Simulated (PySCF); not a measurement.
PySCF job for H2N, SMILES [NH2], multiplicity 2, PBE/def2-TZVPD. Geometry: B3LYP-D3(BJ)/def2-TZVPD. The isomer is the one that the SMILES or the coordinates give; other isomers of the formula were not compared.

```python
import numpy as np
from pyscf import gto, scf, dft, lo
from pyscf.data import radii
from pyscf.prop.polarizability import uks as pol

mol = gto.M(
    atom='''
    N     0.00000000   -0.00000000   -0.14175716
    H     0.00000000   -0.80628728    0.49615007
    H     0.00000000    0.80628729    0.49615007
    ''',
    basis='def2-TZVPD',
    charge=0,
    spin=1,
    max_memory=1600,
    verbose=4,
)
mf = dft.UKS(mol, xc='pbe').density_fit(auxbasis='def2-universal-jkfit')
mf.grids.level = 3
mf.conv_tol = 1e-10
mf.max_cycle = 100
mf.kernel()
fine, coarse = mf.grids, dft.Grids(mol).set(level=1).build(with_non0tab=True)
for _ in range(3):  # follow internal instabilities
    mf.grids = coarse
    mo, _, stable, _ = mf.stability(return_status=True, nroots=4)
    mf.grids = fine
    if stable:
        break
    mf.kernel(mf.make_rdm1(mo, mf.mo_occ))
mf.analyze()

# [left out here: the lines that compute and print the populations, bond orders and multipoles]
```

Log of the run:

```
PySCF version 2.14.0

[INPUT] verbose = 4
[INPUT] num. atoms = 3
[INPUT] num. electrons = 9
[INPUT] charge = 0
[INPUT] spin (= nelec alpha-beta = 2S) = 1
[INPUT] symmetry False subgroup None
[INPUT] Mole.unit = angstrom
[INPUT] Symbol           X                Y                Z      unit          X                Y                Z       unit  Magmom
[INPUT]  1 N      0.000000000000   0.000000000000  -0.141757160000 AA    0.000000000000   0.000000000000  -0.267882208596 Bohr   0.0
[INPUT]  2 H      0.000000000000  -0.806287280000   0.496150070000 AA    0.000000000000  -1.523662136921   0.937587748984 Bohr   0.0
[INPUT]  3 H      0.000000000000   0.806287290000   0.496150070000 AA    0.000000000000   1.523662155818   0.937587748984 Bohr   0.0

nuclear repulsion = 7.53402928139036
number of shells = 23
number of NR pGTOs = 74
number of NR cGTOs = 55
basis = def2-TZVPD
ecp = {}


******** <class 'pyscf.df.df_jk.DFUKS'> ********
method = DFUKS
initial guess = minao
damping factor = 0
level_shift factor = 0
DIIS = <class 'pyscf.scf.diis.CDIIS'>
diis_start_cycle = 1
diis_space = 8
diis_damp = 0
SCF conv_tol = 1e-10
SCF conv_tol_grad = None
SCF max_cycles = 100
direct_scf = False
number electrons alpha = 5  beta = 4
XC library pyscf.dft.libxc version 7.1.2
    S. Lehtola, C. Steigemann, M. J. T. Oliveira, and M. A. L. Marques,  SoftwareX 7, 1–5 (2018)
XC functionals = pbe
    J. P. Perdew, K. Burke, and M. Ernzerhof,  Phys. Rev. Lett. 77, 3865 (1996)
    J. P. Perdew, K. Burke, and M. Ernzerhof,  Phys. Rev. Lett. 78, 1396 (1997)
    J. P. Perdew, K. Burke, and M. Ernzerhof,  Phys. Rev. Lett. 77, 3865 (1996)
    J. P. Perdew, K. Burke, and M. Ernzerhof,  Phys. Rev. Lett. 78, 1396 (1997)
radial grids:
    Treutler-Ahlrichs [JCP 102, 346 (1995); DOI:10.1063/1.469408] (M4) radial grids

becke partition: Becke, JCP 88, 2547 (1988); DOI:10.1063/1.454033
pruning grids: <function nwchem_prune>
grids dens level: 3
symmetrized grids: False
[...]
  alpha nocc = 5  HOMO = -0.274270831285314  LUMO = -0.00296673143053994
  beta  nocc = 4  HOMO = -0.264079519601228  LUMO = -0.165002883242437
  HOMO = -0.264079519601  LUMO = -0.165002883242  gap/eV = 2.69601
cycle= 8 E= -55.8309577268494  delta_E= -1.09e-10  |g|= 8.12e-07  |ddm|= 1.67e-05
  alpha nocc = 5  HOMO = -0.274271143978605  LUMO = -0.00296695462364838
  beta  nocc = 4  HOMO = -0.264079732297827  LUMO = -0.165003163705819
  HOMO = -0.264079732298  LUMO = -0.165003163706  gap/eV = 2.69601
cycle= 9 E= -55.8309577268499  delta_E= -5.12e-13  |g|= 6.55e-08  |ddm|= 1.29e-06
  alpha nocc = 5  HOMO = -0.274271122742241  LUMO = -0.00296693346109933
  beta  nocc = 4  HOMO = -0.264079719151155  LUMO = -0.165003143005606
  HOMO = -0.264079719151  LUMO = -0.165003143006  gap/eV = 2.69601
Extra cycle  E= -55.8309577268497  delta_E= 1.99e-13  |g|= 2.13e-08  |ddm|= 9.4e-08
converged SCF energy = -55.8309577268497  <S^2> = 0.75294352  2S+1 = 2.0029414
tot grids = 10064
uhf_internal: lowest eigs of H = [0.15192621 0.44391904 0.47968849 0.51690128]
<class 'pyscf.df.df_jk.DFUKS'> wavefunction is stable in the internal stability analysis
**** SCF Summaries ****
Total Energy =                         -55.830957726849689
Nuclear Repulsion Energy =               7.534029281390357
One-electron Energy =                  -90.151404759741723
Two-electron Energy =                   26.786417751501670
Two-electron Coulomb Energy =           34.301477839047379
DFT Exchange-Correlation Energy =       -7.515060087545710
HOMO-LUMO gap [eV] =                     2.696010959036463
**** MO energy ****
                             alpha | beta                alpha | beta
MO #1   energy= -14.018186149465   | -14.0000595442451  occ= 1 | 1
MO #2   energy= -0.780852965976287 | -0.736421469080454 occ= 1 | 1
MO #3   energy= -0.427859918985607 | -0.414674711630834 occ= 1 | 1
MO #4   energy= -0.285252148100541 | -0.264079719151155 occ= 1 | 1
MO #5   energy= -0.274271122742241 | -0.165003143005606 occ= 1 | 0
MO #6   energy= -0.0109886638116841 | -0.00296693346109933 occ= 0 | 0
MO #7   energy= 0.0634522370039967 | 0.0668391241704569 occ= 0 | 0
MO #8   energy= 0.108675989575477  | 0.11302437046193   occ= 0 | 0
MO #9   energy= 0.111323759916456  | 0.136008848209579  occ= 0 | 0
MO #10  energy= 0.138241350958698  | 0.144164843283568  occ= 0 | 0
MO #11  energy= 0.158926069840742  | 0.160040401980595  occ= 0 | 0
MO #12  energy= 0.168929866523122  | 0.178500305529738  occ= 0 | 0
MO #13  energy= 0.228035676055232  | 0.239278134051975  occ= 0 | 0
MO #14  energy= 0.264139190352553  | 0.27641666002874   occ= 0 | 0
MO #15  energy= 0.271619213681679  | 0.282874202375983  occ= 0 | 0
MO #16  energy= 0.279324219636115  | 0.294866583068866  occ= 0 | 0
MO #17  energy= 0.34358854222717   | 0.343975682993037  occ= 0 | 0
MO #18  energy= 0.41479466460422   | 0.419780390198729  occ= 0 | 0
MO #19  energy= 0.415029256591985  | 0.429652265468857  occ= 0 | 0
MO #20  energy= 0.521127388136081  | 0.541407509523735  occ= 0 | 0
MO #21  energy= 0.530723429014315  | 0.565958628816606  occ= 0 | 0
MO #22  energy= 0.55689123370223   | 0.572110741945013  occ= 0 | 0
MO #23  energy= 0.582321632212771  | 0.590334994567368  occ= 0 | 0
MO #24  energy= 0.687366463062652  | 0.697574765417492  occ= 0 | 0
MO #25  energy= 0.759909403961238  | 0.785228167674525  occ= 0 | 0
MO #26  energy= 1.14823168623382   | 1.18745963055378   occ= 0 | 0
MO #27  energy= 1.15792966642129   | 1.20186389612465   occ= 0 | 0
MO #28  energy= 1.1747288919841    | 1.20293257128748   occ= 0 | 0
MO #29  energy= 1.29425237866716   | 1.31915140711325   occ= 0 | 0
MO #30  energy= 1.31114916377925   | 1.33486243375846   occ= 0 | 0
MO #31  energy= 1.69557105579784   | 1.69291918375979   occ= 0 | 0
MO #32  energy= 1.78373960562131   | 1.81511009918473   occ= 0 | 0
MO #33  energy= 1.84789542430082   | 1.87162968854131   occ= 0 | 0
MO #34  energy= 1.94717394529292   | 1.96222426157319   occ= 0 | 0
MO #35  energy= 2.09823370788328   | 2.11650827163898   occ= 0 | 0
MO #36  energy= 2.13622121819328   | 2.14667756771723   occ= 0 | 0
MO #37  energy= 2.17466952495236   | 2.27183730095532   occ= 0 | 0
MO #38  energy= 2.28967462632104   | 2.30328745999218   occ= 0 | 0
MO #39  energy= 2.56498041649589   | 2.56792338316762   occ= 0 | 0
MO #40  energy= 2.60797011258086   | 2.63167420687307   occ= 0 | 0
MO #41  energy= 2.95389166586641   | 2.9769337719042    occ= 0 | 0
MO #42  energy= 3.01479401079499   | 3.05874533874631   occ= 0 | 0
MO #43  energy= 3.73926191903514   | 3.79473988173556   occ= 0 | 0
MO #44  energy= 3.91901695669826   | 3.97898974187708   occ= 0 | 0
MO #45  energy= 4.05977298107974   | 4.15280625849542   occ= 0 | 0
MO #46  energy= 4.14774713784665   | 4.18610696760911   occ= 0 | 0
MO #47  energy= 4.15814988708992   | 4.20527805065777   occ= 0 | 0
MO #48  energy= 4.49889857074855   | 4.58994677185477   occ= 0 | 0
MO #49  energy= 4.52114689169417   | 4.60934010919776   occ= 0 | 0
MO #50  energy= 4.57965399312394   | 4.66506849536613   occ= 0 | 0
MO #51  energy= 4.66200423688306   | 4.7176815021483    occ= 0 | 0
MO #52  energy= 4.76293950412508   | 4.77478590026714   occ= 0 | 0
MO #53  energy= 5.23965027283267   | 5.27227296278938   occ= 0 | 0
MO #54  energy= 5.46471871256225   | 5.48234292569521   occ= 0 | 0
MO #55  energy= 31.3965123806671   | 31.4197029877023   occ= 0 | 0

To work with the spin densities directly, `use mulliken_meta_spin()` only printing them here.

 ** Mulliken spin pop alpha/beta on meta-lowdin orthogonal AOs **
 ** Mulliken Spin Density (per AO)  **
spin_pop of  0 N 1s       -0.00001
spin_pop of  0 N 2s        0.02406
spin_pop of  0 N 3s       -0.00080
spin_pop of  0 N 4s       -0.00003
spin_pop of  0 N 5s       -0.00001
spin_pop of  0 N 6s        0.00000
spin_pop of  0 N 2px       0.98506
spin_pop of  0 N 2py       0.02057
spin_pop of  0 N 2pz       0.00676
spin_pop of  0 N 3px       0.00458
spin_pop of  0 N 3py      -0.00010
spin_pop of  0 N 3pz      -0.00125
spin_pop of  0 N 4px       0.00030
spin_pop of  0 N 4py       0.00002
spin_pop of  0 N 4pz      -0.00014
spin_pop of  0 N 3dxy      0.00000
spin_pop of  0 N 3dyz      0.00036
spin_pop of  0 N 3dz^2     0.00072
spin_pop of  0 N 3dxz      0.00224
spin_pop of  0 N 3dx2-y2   -0.00093
spin_pop of  0 N 4dxy     -0.00000
spin_pop of  0 N 4dyz     -0.00001
spin_pop of  0 N 4dz^2     0.00007
spin_pop of  0 N 4dxz      0.00035
spin_pop of  0 N 4dx2-y2    0.00003
spin_pop of  0 N 5dxy      0.00000
spin_pop of  0 N 5dyz     -0.00001
spin_pop of  0 N 5dz^2     0.00001
spin_pop of  0 N 5dxz      0.00004
spin_pop of  0 N 5dx2-y2   -0.00002
spin_pop of  0 N 4f-3     -0.00012
spin_pop of  0 N 4f-2      0.00000
spin_pop of  0 N 4f-1     -0.00001
spin_pop of  0 N 4f+0      0.00005
spin_pop of  0 N 4f+1      0.00000
spin_pop of  0 N 4f+2     -0.00015
spin_pop of  0 N 4f+3      0.00001
spin_pop of  1 H 1s       -0.02334
spin_pop of  1 H 2s       -0.00023
spin_pop of  1 H 3s        0.00001
spin_pop of  1 H 2px       0.00279
spin_pop of  1 H 2py       0.00008
spin_pop of  1 H 2pz      -0.00064
spin_pop of  1 H 3px       0.00091
spin_pop of  1 H 3py      -0.00000
spin_pop of  1 H 3pz      -0.00040
spin_pop of  2 H 1s       -0.02334
spin_pop of  2 H 2s       -0.00023
spin_pop of  2 H 3s        0.00001
spin_pop of  2 H 2px       0.00279
spin_pop of  2 H 2py       0.00008
spin_pop of  2 H 2pz      -0.00064
spin_pop of  2 H 3px       0.00091
spin_pop of  2 H 3py      -0.00000
spin_pop of  2 H 3pz      -0.00040
 ** Mulliken Spin Density (per atom)  **
spin density of  0 N =      1.04165
spin density of  1 H =     -0.02082
spin density of  2 H =     -0.02082
 ** Mulliken pop alpha/beta on meta-lowdin orthogonal AOs **
 ** Mulliken pop       alpha | beta **
pop of  0 N 1s        0.99994 | 0.99995
pop of  0 N 2s        0.81897 | 0.79490
pop of  0 N 3s        0.00401 | 0.00481
pop of  0 N 4s        0.00055 | 0.00058
pop of  0 N 5s        0.00004 | 0.00006
pop of  0 N 6s        0.00001 | 0.00001
pop of  0 N 2px       0.98506 | 0.00000
pop of  0 N 2py       0.61628 | 0.59571
pop of  0 N 2pz       0.79160 | 0.78484
pop of  0 N 3px       0.00458 | 0.00000
pop of  0 N 3py       0.00153 | 0.00163
pop of  0 N 3pz       0.00264 | 0.00390
pop of  0 N 4px       0.00030 | 0.00000
pop of  0 N 4py       0.00004 | 0.00002
pop of  0 N 4pz       0.00072 | 0.00086
pop of  0 N 3dxy      0.00000 | 0.00000
pop of  0 N 3dyz      0.00222 | 0.00186
pop of  0 N 3dz^2     0.00274 | 0.00203
pop of  0 N 3dxz      0.00224 | 0.00000
pop of  0 N 3dx2-y2    0.00046 | 0.00139
pop of  0 N 4dxy     -0.00000 | 0.00000
pop of  0 N 4dyz      0.00000 | 0.00001
pop of  0 N 4dz^2     0.00043 | 0.00037
pop of  0 N 4dxz      0.00035 | 0.00000
pop of  0 N 4dx2-y2    0.00003 | 0.00001
pop of  0 N 5dxy      0.00000 | 0.00000
pop of  0 N 5dyz      0.00010 | 0.00011
pop of  0 N 5dz^2     0.00005 | 0.00004
pop of  0 N 5dxz      0.00004 | 0.00000
pop of  0 N 5dx2-y2    0.00008 | 0.00010
pop of  0 N 4f-3      0.00001 | 0.00013
pop of  0 N 4f-2      0.00000 | 0.00000
pop of  0 N 4f-1      0.00000 | 0.00001
pop of  0 N 4f+0      0.00008 | 0.00004
pop of  0 N 4f+1      0.00000 | 0.00000
pop of  0 N 4f+2      0.00031 | 0.00046
pop of  0 N 4f+3      0.00001 | 0.00000
pop of  1 H 1s        0.37009 | 0.39343
pop of  1 H 2s        0.00304 | 0.00327
pop of  1 H 3s        0.00187 | 0.00186
pop of  1 H 2px       0.00279 | 0.00000
pop of  1 H 2py       0.00049 | 0.00042
pop of  1 H 2pz       0.00179 | 0.00242
pop of  1 H 3px       0.00091 | 0.00000
pop of  1 H 3py       0.00019 | 0.00019
pop of  1 H 3pz       0.00110 | 0.00151
pop of  2 H 1s        0.37009 | 0.39343
pop of  2 H 2s        0.00304 | 0.00327
pop of  2 H 3s        0.00187 | 0.00186
pop of  2 H 2px       0.00279 | 0.00000
pop of  2 H 2py       0.00049 | 0.00042
pop of  2 H 2pz       0.00179 | 0.00242
pop of  2 H 3px       0.00091 | 0.00000
pop of  2 H 3py       0.00019 | 0.00019
pop of  2 H 3pz       0.00110 | 0.00151
In total             5.00000 | 4.00000
 [note: PySCF takes these on meta-Lowdin orbitals]
 ** Mulliken atomic charges   ( Nelec_alpha | Nelec_beta ) **
charge of  0N =     -0.42924  (     4.23544      3.19380 )
charge of  1H =      0.21462  (     0.38228      0.40310 )
charge of  2H =      0.21462  (     0.38228      0.40310 )
Dipole moment(X, Y, Z, Debye): -0.00000,  0.00000,  1.71291
Mulliken charges [-0.3629  0.1814  0.1814] spin [ 1.0355 -0.0178 -0.0178]
lowdin charges [ 0.0788 -0.0394 -0.0394] spin [0.9148 0.0426 0.0426]
meta_lowdin charges [-0.4292  0.2146  0.2146] spin [ 1.0416 -0.0208 -0.0208]
bond order N1-H2: Mayer 0.996, Wiberg (Lowdin) 1.329
bond order N1-H3: Mayer 0.996, Wiberg (Lowdin) 1.329
bond order H2-H3: Mayer 0.029, Wiberg (Lowdin) 0.175
dipole / D [-0.      0.      1.7129] traceless quadrupole (Buckingham) / D A [[-0.566  -0.     -0.    ]
 [-0.      1.8573 -0.    ]
 [-0.     -0.     -1.2912]]
ESP charges [-0.5492  0.2746  0.2746]
Isotropic polarizability 12.6467492469
Polarizability anisotropy 2.77628562056
```

The run converged.

Cost: very roughly 7 core-seconds.
